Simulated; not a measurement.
With DFT-PBE with PAW potentials, KI in the rock salt structure (Fm-3m) relaxes to a = 7.182 Å. K has 6 nearest neighbours from 3.59 Å (octahedral); I has 6 nearest neighbours from 3.59 Å (octahedral). Its formation energy from the elements is -1.50 eV/atom, with no fitted shifts.

It is gapped at this level: 3.86 eV (direct). The valence maximum lies at Γ and the conduction minimum at Γ. Electrons at the band edge weigh 0.34 mₑ (isotropic).

The bulk modulus is 10.6 GPa.

Measured, for comparison: gap (eV) 6.10 [temperature not stated; as given in arXiv:cond-mat/9809176] against 3.86 (no spin–orbit coupling); B₀ (GPa) 12.7 [0 K or low temperature; 4 K; as given in Klaus Doll, Hermann Stoll, Physical review. B, Condensed matter (1998), arXiv:cond-mat/9801031] against 10.6; ΔH_f (eV/atom) -1.70 [room temperature; 298 K; as given in Amanda Wang, Ryan Kingsbury, Matthew McDermott et al., Scientific Reports (2021), doi:10.1038/s41598-021-94550-5] against -1.50. The calculation is for a static lattice.

The cell was relaxed with PBE under the symmetry of its start. The references are the lowest solids computed at this level, not always the standard phases. Scalar-relativistic: spin–orbit coupling is off unless named, which matters more the heavier the elements.

Potentials: the later of the program's two PAW sets.
